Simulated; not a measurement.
For cubic ReO3, PBE+SOC (plane waves, PAW) gives:

```
Property                         Result
------------------------------  -------
equilibrium lattice constant a  3.775 Å
bulk modulus                    240 GPa
```

Problem. What does r²SCAN+SOC (PAW) give for the same quantities?

Solution. 
- lattice constant a: 3.746 Å (shrinks by 0.8 %)
- bulk modulus: 264 GPa (grows by 10 %)

For comparison: lattice constant a 3.750 Å (measured, 12 K, not corrected to a static lattice; as tabulated in Božin et al. (2012), arXiv:1206.7116).

Changes are worked out from the printed values.

Unless a cell is named, each level is at its own relaxed cell (PBE+SOC 13.45, r²SCAN+SOC 13.14 Å³/atom).

Levels without +SOC leave out spin–orbit coupling, which shifts energies and cells of such heavy elements.

The program's density-functional and Hartree–Fock values are scalar-relativistic unless marked +SOC, with PAW data made under PBE.
